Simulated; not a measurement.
**SiNH₂+ (triplet): correlated methods under varied settings**

What do other methods and options give for SiNH₂+ (triplet) at this geometry, and how long do they take?

The runs use an electronic-structure code, Gaussian basis; the settings change from run to run.

24 further runs of the same task are left out: 10 that didn't finish, 14 set aside as unsound or not needed.

## (1) What is computed

The geometry is a PBE0/def2-TZVP stationary point (not a proven minimum) of the parent state, kept for this charge and spin.

4 atoms, charge 1, spin multiplicity 3.

Atoms are counted from 1 here; the program's logs count them from 0.

Bond lengths: Si1–N2 1.849 Å, Si1–H3 1.470 Å, Si1–H4 1.470 Å. Angles: N2–Si1–H3 117.7°, N2–Si1–H4 117.7°, H3–Si1–H4 124.6°.

## (2) CASSCF(4,6)/def2-mTZVP

Input file in.yaml:

```yaml
crystal:
  periodic: [false, false, false]
  atoms:
    - {symbol: Si, position_ang: [0.000000, 0.000000, 0.555774]}
    - {symbol: N, position_ang: [0.000000, 0.000000, -1.292740]}
    - {symbol: H, position_ang: [0.000000, 1.301958, 1.239079]}
    - {symbol: H, position_ang: [0.000000, -1.301958, 1.239079]}
basis:
  gaussian: {orbitals: def2-mTZVP}
total_charge: 1
magnetization: {spin_polarized: false, initial_magnetization: 2}
correlation: {active_space: {window: {electrons: 4, orbitals: 6}}}
```

On the command line:

```sh
$ dft run in.yaml --threads 1 --pin off --events-out ev --progress --plain --max-ram 2393MiB
```

What it wrote:

```text
Functional definition: HF
  name "HF"
  cite "Fock, Z. Phys. 61, 126 (1930) doi:10.1007/BF01340294"
  parent pbe
  exchange = exact_x
  correlation = 0
408 factors; integrals over basis functions are off by at most 1.4e-3 eV
mean field evaluation 1: about -9359.1156 eV, gradient 3.4e1 eV
mean field evaluation 2: about -9359.1164 eV, gradient 3.4e1 eV
mean field evaluation 4: about -9364.7093 eV, gradient 4.9e0 eV
mean field evaluation 8: about -9365.1395 eV, gradient 2.1e-1 eV
mean field evaluation 16: about -9363.3859 eV, gradient 5.6e-2 eV
mean field evaluation 32: about -9362.8692 eV, gradient 1.6e0 eV
mean field -9365.14043113 eV, -344.1625629239 hartree, gradient 3.2e-6 eV, S^2 2.000000; 4 other end points of the search recorded, 0 dependent functions left out
reference -9365.14043113 eV, -344.1625629239 hartree; 12, 10 occupied and 35, 37 virtual orbitals, 408 factors
state -9366.37495487 eV, -344.2079308346 hartree
Total energy: -9366.37495487 eV, -344.2079308346 hartree
```

Run time: 1.7 s. Hardware: 1 thread of Arm Neoverse V1, shared host.

From the report: 225 determinants; active occupations 1.96, 0.99, 0.99, 0.04, 0.01, 0.01.

## (3) BCCD on ROHF/STO-3G

Edit in.yaml of step 2 so:

```diff
@@ -8,5 +8,6 @@
 basis:
-  gaussian: {orbitals: def2-mTZVP}
+  gaussian: {orbitals: STO-3G}
 total_charge: 1
 magnetization: {spin_polarized: false, initial_magnetization: 2}
-correlation: {active_space: {window: {electrons: 4, orbitals: 6}}}
+correlation: {method: bccd, electrons: outside_noble_gas, diis_vectors: 2}
+output: {forces: true}
```

Same command.

What it wrote, shortened:

```text
Functional definition: HF
  name "HF"
  cite "Fock, Z. Phys. 61, 126 (1930) doi:10.1007/BF01340294"
  parent pbe
[...]
182 factors; integrals over basis functions are off by at most 3.2e-5 eV
[...]
mean field -9257.81644028 eV, -340.2184790070 hartree, gradient 2.5e-6 eV, S^2 2.000000; 2 other end points of the search recorded, 0 dependent functions left out
[...]
determinant -9257.81644028 eV, -340.2184790070 hartree, with singles and doubles -9259.93501669 eV, -340.2963352539 hartree
determinant -9255.23232153 eV, -340.1235143946 hartree, with singles and doubles -9258.38566571 eV, -340.2393976557 hartree
6 core orbitals not correlated: weight in the atoms' cores, before any rotation towards them, 1.000 or more for the frozen orbitals, at most 0.000 for the correlated occupied ones
reference -9257.81644028 eV, -340.2184790070 hartree; 6, 4 occupied and 4, 6 virtual orbitals, 182 factors
second order -1.35143481 eV of doubles, -0.03987904 eV of singles
cycle   1  -2.11421762 eV  change    4.4e-3 eV  update   9.0e-3
[...]
cycle  13  -2.10732691 eV  change    9.1e-7 eV  update   1.1e-6
[...]
Total energy: -9259.92376719 eV, -340.2959218425 hartree
Atom 0 at     0.000000     0.000000     0.555774 Å, force     0.000000     0.000000     0.647967 eV/Å
Atom 1 at     0.000000     0.000000    -1.292740 Å, force     0.000000    -0.000000    -0.985843 eV/Å
Atom 2 at     0.000000     1.301958     1.239079 Å, force     0.000000    -0.139522     0.168938 eV/Å
Atom 3 at     0.000000    -1.301958     1.239079 Å, force     0.000000     0.139522     0.168938 eV/Å
Dipole moment:     0.000000    -0.000000     0.564486 e Å
```

Wall time 0.48 s (1 thread of Arm Neoverse V1, shared host).

From the report: correlation -2.1073 eV; largest double amplitude 0.08.

## (4) NEVPT4(SD)(8,5)/6-31G

Edit in.yaml of step 3 so:

```diff
@@ -8,6 +8,6 @@
 basis:
-  gaussian: {orbitals: STO-3G}
+  gaussian: {orbitals: 6-31G}
 total_charge: 1
 magnetization: {spin_polarized: false, initial_magnetization: 2}
-correlation: {method: bccd, electrons: outside_noble_gas, diis_vectors: 2}
-output: {forces: true}
+correlation: {method: fic_nevpt4_sd, electrons: all, active_space: {window: {electrons: 8, orbitals: 5}, states: [{multiplicity: 3, weights: [1, 1, 0.5]}]}}
+scf: {lower_state_search: full}
```

Launched as before.

What it wrote, shortened:

```text
Functional definition: HF
  name "HF"
  cite "Fock, Z. Phys. 61, 126 (1930) doi:10.1007/BF01340294"
  parent pbe
[...]
576 factors; integrals over basis functions are off by at most 5.8e-8 eV
[...]
mean field -9362.53745529 eV, -344.0669053261 hartree, gradient 2.2e-6 eV, S^2 2.000000; 9 other end points of the search recorded, 0 dependent functions left out
reference -9362.53745529 eV, -344.0669053261 hartree; 12, 10 occupied and 14, 16 virtual orbitals, 576 factors
state -9362.41873204 eV, -344.0625423273 hartree
state -9360.81730963 eV, -344.0036911390 hartree
state -9359.95448756 eV, -343.9719830127 hartree
state -9362.41873204 eV, -344.0625423273 hartree; corrected -9365.98160446 eV, -344.1934754735 hartree
state -9360.81730963 eV, -344.0036911390 hartree; corrected -9364.76097791 eV, -344.1486182750 hartree
state -9359.95448756 eV, -343.9719830127 hartree; corrected -9363.57667805 eV, -344.1050960582 hartree
WARN: 2 active orbitals are nearly empty or full. The corrections depend on them more than the energy does, and are more stable in an active space without them
Total energy: -9365.01236856 eV, -344.1578567111 hartree
```

Run time: 1.6 s. Hardware: 1 thread of Arm Neoverse V1, shared host.

From the report: 4 determinants; active occupations (of the averaged states) 2.00, 2.00, 1.40, 1.40, 1.20. The report marks this result as in doubt.

## (5) HF/def2-mTZVP

Input file in.yaml:

```yaml
crystal:
  periodic: [false, false, false]
  atoms:
    - {symbol: Si, position_ang: [0.000000, 0.000000, 0.555774]}
    - {symbol: N, position_ang: [0.000000, 0.000000, -1.292740]}
    - {symbol: H, position_ang: [0.000000, 1.301958, 1.239079]}
    - {symbol: H, position_ang: [0.000000, -1.301958, 1.239079]}
basis:
  gaussian: {orbitals: def2-mTZVP}
total_charge: 1
magnetization: {spin_polarized: false, initial_magnetization: 2}
hamiltonian: {xc: hf}
output: {forces: true, orbitals: {seedname: orbitals}}
```

The command is unchanged.

What it wrote, shortened:

```text
Functional definition: HF
  name "HF"
  cite "Fock, Z. Phys. 61, 126 (1930) doi:10.1007/BF01340294"
  parent pbe
[...]
408 factors; integrals over basis functions are off by at most 1.4e-3 eV
[...]
mean field -9365.14043113 eV, -344.1625629239 hartree, gradient 1.8e-5 eV, S^2 2.000000; 0 other end points of the search recorded, 0 dependent functions left out
[...]
reference -9365.14043113 eV, -344.1625629239 hartree; 12, 10 occupied and 35, 37 virtual orbitals, 408 factors
Total energy: -9365.14043113 eV, -344.1625629239 hartree
Atom 0 at     0.000000     0.000000     0.555774 Å, force    -0.000000    -0.000000    -1.538054 eV/Å
Atom 1 at     0.000000     0.000000    -1.292740 Å, force     0.000000     0.000000     1.800144 eV/Å
Atom 2 at     0.000000     1.301958     1.239079 Å, force     0.000000    -0.354171    -0.131045 eV/Å
Atom 3 at     0.000000    -1.301958     1.239079 Å, force     0.000000     0.354171    -0.131045 eV/Å
Dipole moment:    -0.000000    -0.000000     0.771771 e Å
```

Wall time 0.57 s (1 thread of Arm Neoverse V1, shared host).

## (6) CASSCF(2,5)/STO-3G

Edit in.yaml of step 5 so:

```diff
@@ -8,6 +8,7 @@
 basis:
-  gaussian: {orbitals: def2-mTZVP}
+  gaussian: {orbitals: STO-3G, point_charges: [{charge: -1.00, position_ang: [3.768, 0.884, -0.352]}]}
 total_charge: 1
 magnetization: {spin_polarized: false, initial_magnetization: 2}
-hamiltonian: {xc: hf}
-output: {forces: true, orbitals: {seedname: orbitals}}
+correlation: {active_space: {window: {electrons: 2, orbitals: 5}, states: [{multiplicity: 3, weights: [1, 1, 1, 1]}], root: 0}}
+accuracy: high
+output: {forces: true}
```

The command is unchanged.

What it wrote, shortened:

```text
Functional definition: HF
  name "HF"
  cite "Fock, Z. Phys. 61, 126 (1930) doi:10.1007/BF01340294"
  parent pbe
[...]
268 factors; integrals over basis functions are off by at most 1.0e-8 eV
[...]
mean field -9261.58684595 eV, -340.3570388595 hartree, gradient 5.1e-8 eV, S^2 2.000000; 1 other end points of the search recorded, 0 dependent functions left out
reference -9261.58684595 eV, -340.3570388595 hartree; 12, 10 occupied and 4, 6 virtual orbitals, 268 factors
state -9260.41971089 eV, -340.3141474371 hartree
state -9255.94671729 eV, -340.1497679544 hartree
state -9255.01243763 eV, -340.1154338102 hartree
state -9253.14352862 eV, -340.0467526709 hartree
[...]
Total energy: -9260.41971089 eV, -340.3141474371 hartree
Atom 0 at     0.000000     0.000000     0.555774 Å, force     1.150280     0.266987    -2.105964 eV/Å
Atom 1 at     0.000000     0.000000    -1.292740 Å, force    -0.057886    -0.033241     2.731633 eV/Å
Atom 2 at     0.000000     1.301958     1.239079 Å, force    -0.084317    -0.986055    -0.403146 eV/Å
Atom 3 at     0.000000    -1.301958     1.239079 Å, force    -0.034727     0.997799    -0.463829 eV/Å
Dipole moment:     0.076942     0.020337     0.565765 e Å
```

Run time: 0.39 s. Hardware: 1 thread of Arm Neoverse V1, shared host.

From the report: 25 determinants; active occupations (of the averaged states) 0.75, 0.50, 0.50, 0.25, 0.00.

## (7) BCCD(T) on ROHF/def2-mTZVP

Input file in.yaml:

```yaml
crystal:
  periodic: [false, false, false]
  atoms:
    - {symbol: Si, position_ang: [0.000000, 0.000000, 0.555774]}
    - {symbol: N, position_ang: [0.000000, 0.000000, -1.292740]}
    - {symbol: H, position_ang: [0.000000, 1.301958, 1.239079]}
    - {symbol: H, position_ang: [0.000000, -1.301958, 1.239079]}
basis:
  gaussian: {orbitals: def2-mTZVP}
total_charge: 1
magnetization: {spin_polarized: false, initial_magnetization: 2}
correlation: {method: bccd_t, electrons: valence, diis_vectors: 12}
accuracy: high
scf: {lower_state_search: full}
```

The command is unchanged.

What it wrote, shortened:

```text
Functional definition: HF
  name "HF"
  cite "Fock, Z. Phys. 61, 126 (1930) doi:10.1007/BF01340294"
  parent pbe
[...]
838 factors; integrals over basis functions are off by at most 4.0e-9 eV
[...]
mean field -9365.14045095 eV, -344.1625636521 hartree, gradient 1.3e-8 eV, S^2 2.000000; 9 other end points of the search recorded, 0 dependent functions left out
[...]
determinant -9365.14045095 eV, -344.1625636521 hartree, with singles and doubles -9370.69051544 eV, -344.3665247603 hartree
determinant -9363.38568281 eV, -344.0980771125 hartree, with singles and doubles -9369.33955354 eV, -344.3168778260 hartree
determinant -9362.65024923 eV, -344.0710504271 hartree, with singles and doubles -9368.22812144 eV, -344.2760334499 hartree
6 core orbitals not correlated: weight in the atoms' cores, before any rotation towards them, 1.000 or more for the frozen orbitals, at most 0.000 for the correlated occupied ones
reference -9365.14045095 eV, -344.1625636521 hartree; 6, 4 occupied and 35, 37 virtual orbitals, 838 factors
second order -4.57597005 eV of doubles, -0.10220155 eV of singles
cycle   1  -5.54197522 eV  change   -2.0e-1 eV  update   2.0e-2
[...]
cycle  22  -5.55758283 eV  change  -4.1e-10 eV  update   1.1e-9
perturbative correction -0.16765305 eV, -0.0061611358 hartree
Total energy: -9370.86568682 eV, -344.3729621898 hartree
```

Wall time 6.5 s (1 thread of Arm Neoverse V1, shared host).

From the report: correlation -5.7252 eV; largest double amplitude 0.04.

## (8) NEVPT4(SD)(4,3)/6-31G

Edit in.yaml of step 7 so:

```diff
@@ -8,7 +8,5 @@
 basis:
-  gaussian: {orbitals: def2-mTZVP}
+  gaussian: {orbitals: 6-31G}
 total_charge: 1
 magnetization: {spin_polarized: false, initial_magnetization: 2}
-correlation: {method: bccd_t, electrons: valence, diis_vectors: 12}
-accuracy: high
-scf: {lower_state_search: full}
+correlation: {method: fic_nevpt4_sd, electrons: outside_noble_gas, active_space: {window: {electrons: 4, orbitals: 3}, states: [{multiplicity: 3, weights: [1, 1]}], root: 0}}
```

Launched as before.

What it wrote, shortened:

```text
Functional definition: HF
  name "HF"
  cite "Fock, Z. Phys. 61, 126 (1930) doi:10.1007/BF01340294"
  parent pbe
[...]
576 factors; integrals over basis functions are off by at most 5.8e-8 eV
[...]
mean field -9362.53745529 eV, -344.0669053261 hartree, gradient 2.2e-6 eV, S^2 2.000000; 4 other end points of the search recorded, 0 dependent functions left out
reference -9362.53745529 eV, -344.0669053261 hartree; 12, 10 occupied and 14, 16 virtual orbitals, 576 factors
state -9362.42946442 eV, -344.0629367348 hartree
state -9360.83268981 eV, -344.0042563504 hartree
state -9362.42946442 eV, -344.0629367348 hartree; corrected -9365.91179728 eV, -344.1909101071 hartree
state -9360.83268981 eV, -344.0042563504 hartree; corrected -9364.71019787 eV, -344.1467521431 hartree
Total energy: -9365.91179728 eV, -344.1909101071 hartree
```

It took 0.91 s on 1 thread of Arm Neoverse V1, shared host.

From the report: 2 determinants; active occupations (of the averaged states) 1.50, 1.50, 1.00.

## (9) CISD/aug-cc-pVDZ

Input file in.yaml:

```yaml
crystal:
  periodic: [false, false, false]
  atoms:
    - {symbol: Si, position_ang: [0.000000, 0.000000, 0.555774]}
    - {symbol: N, position_ang: [0.000000, 0.000000, -1.292740]}
    - {symbol: H, position_ang: [0.000000, 1.301958, 1.239079]}
    - {symbol: H, position_ang: [0.000000, -1.301958, 1.239079]}
basis:
  gaussian: {orbitals: aug-cc-pVDZ}
total_charge: 1
magnetization: {spin_polarized: false, initial_magnetization: 2}
correlation: {active_space: {ras: {orbitals: [4, 2, 56], electrons: 10, max_holes: 2, max_particles: 2}, fixed_orbitals: true}}
scf: {lower_state_search: off}
```

Launched as before.

What it wrote:

```text
Functional definition: HF
  name "HF"
  cite "Fock, Z. Phys. 61, 126 (1930) doi:10.1007/BF01340294"
  parent pbe
  exchange = exact_x
  correlation = 0
these checks for a lower state are left out or cut short: stability, starts, cluster_reference, orbital_swaps, neighbouring_geometries, increment
676 factors; integrals over basis functions are off by at most 6.6e-4 eV
mean field evaluation 1: about -9358.6548 eV, gradient 3.4e1 eV
mean field evaluation 2: about -9358.6547 eV, gradient 3.4e1 eV
mean field evaluation 4: about -9364.5325 eV, gradient 4.9e0 eV
mean field evaluation 8: about -9364.9936 eV, gradient 2.1e-1 eV
mean field -9364.99463075 eV, -344.1572048587 hartree, gradient 2.0e-6 eV, S^2 2.000000; 0 other end points of the search recorded, 0 dependent functions left out
reference -9364.99463075 eV, -344.1572048587 hartree; 12, 10 occupied and 56, 58 virtual orbitals, 676 factors
state -9370.66118170 eV, -344.3654467652 hartree
Total energy: -9370.66118170 eV, -344.3654467652 hartree
Checks for a lower state left out: stability, starts, cluster_reference, orbital_swaps, neighbouring_geometries, increment
```

It took 8.5 s on 1 thread of Arm Neoverse V1, shared host.

From the report: 114,952 determinants.

## (10) CISD/cc-pVTZ

Input file in.yaml:

```yaml
crystal:
  periodic: [false, false, false]
  atoms:
    - {symbol: Si, position_ang: [0.000000, 0.000000, 0.555774]}
    - {symbol: N, position_ang: [0.000000, 0.000000, -1.292740]}
    - {symbol: H, position_ang: [0.000000, 1.301958, 1.239079]}
    - {symbol: H, position_ang: [0.000000, -1.301958, 1.239079]}
basis:
  gaussian: {orbitals: cc-pVTZ}
total_charge: 1
magnetization: {spin_polarized: false, initial_magnetization: 2}
correlation: {active_space: {ras: {orbitals: [4, 2, 80], electrons: 10, max_holes: 2, max_particles: 2}, fixed_orbitals: true}}
```

Launched as before.

What it wrote:

```text
Functional definition: HF
  name "HF"
  cite "Fock, Z. Phys. 61, 126 (1930) doi:10.1007/BF01340294"
  parent pbe
  exchange = exact_x
  correlation = 0
532 factors; integrals over basis functions are off by at most 1.6e-3 eV
mean field evaluation 1: about -9360.0485 eV, gradient 3.3e1 eV
mean field evaluation 2: about -9360.0542 eV, gradient 3.3e1 eV
mean field evaluation 4: about -9365.2662 eV, gradient 4.8e0 eV
mean field evaluation 8: about -9365.6292 eV, gradient 2.1e-1 eV
mean field evaluation 16: about -9365.6190 eV, gradient 6.9e-1 eV
mean field evaluation 32: about -9365.6296 eV, gradient 1.5e-1 eV
mean field -9365.62975527 eV, -344.1805452542 hartree, gradient 7.8e-6 eV, S^2 2.000000; 6 other end points of the search recorded, 0 dependent functions left out
reference -9365.62975527 eV, -344.1805452542 hartree; 12, 10 occupied and 80, 82 virtual orbitals, 532 factors
state -9372.23022890 eV, -344.4231081864 hartree
Total energy: -9372.23022890 eV, -344.4231081864 hartree
```

Wall time 23 s (1 thread of Arm Neoverse V1, shared host); peak memory 0.33 GiB.

From the report: 231,716 determinants.

## (11) The runs in one table

 † marks a result that the program doubts.

```tsv
level	correlated	functions	energy (eV)	time
CASSCF(4,6)/def2-mTZVP		47	-9366.3750	1.7 s
BCCD on ROHF/STO-3G	outside noble gas	16	-9259.9238	0.48 s
NEVPT4(SD)(8,5)/6-31G (mean of several states) †	all	26	-9365.0124	1.6 s
HF/def2-mTZVP		47	-9365.1404	0.57 s
CASSCF(2,5)/STO-3G (lowest root of an average, beside a point charge)		16	-9260.4197	0.39 s
BCCD(T) on ROHF/def2-mTZVP	valence	47	-9370.8657	6.5 s
NEVPT4(SD)(4,3)/6-31G (lowest root of an average)	outside noble gas	26	-9365.9118	0.91 s
CISD/aug-cc-pVDZ	outside noble gas	68	-9370.6612	8.5 s
CISD/cc-pVTZ	outside noble gas	92	-9372.2302	23 s
```

## (12) What came out

| quantity | value |
| --- | --- |
| runs | 9 |
| quickest | CASSCF(2,5)/STO-3G (lowest root of an average, beside a point charge), 0.39 s |
| slowest | CISD/cc-pVTZ, 23 s |

**Reading.** Total energies in different bases, with other cores or another treatment of relativity can't be set against each other. CISD/cc-pVTZ took 59 times as long as CASSCF(2,5)/STO-3G (lowest root of an average, beside a point charge); the jobs differ in more than the method.
